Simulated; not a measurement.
Rock-salt YN, treated with HSE06-D3(BJ) (PAW).

Settings: plane-wave cutoff 460 eV, 10×10×10 k mesh, Fermi–Dirac smearing 0.01 eV, scalar-relativistic PAW data made under PBE.

Computed at the level's own relaxed cell.

What does this level give for the smallest direct gap on the k points sampled, band gap, equilibrium volume per atom and direct gap at Γ?


- smallest direct gap on the k points sampled: 1.45 eV
- band gap: 1.03 eV (on the SCF k mesh)
- equilibrium volume per atom: 14.11 Å³/atom
- direct gap at Γ: 4.38 eV

Measured, for comparison: equilibrium volume per atom 14.5 Å³/atom (temperature not stated, not corrected to a static lattice; as tabulated in Soto et al. (2007), arXiv:cond-mat/0703568). Computed (rounded) less measured: equilibrium volume per atom -2.7 %.

Spin–orbit coupling is not included.
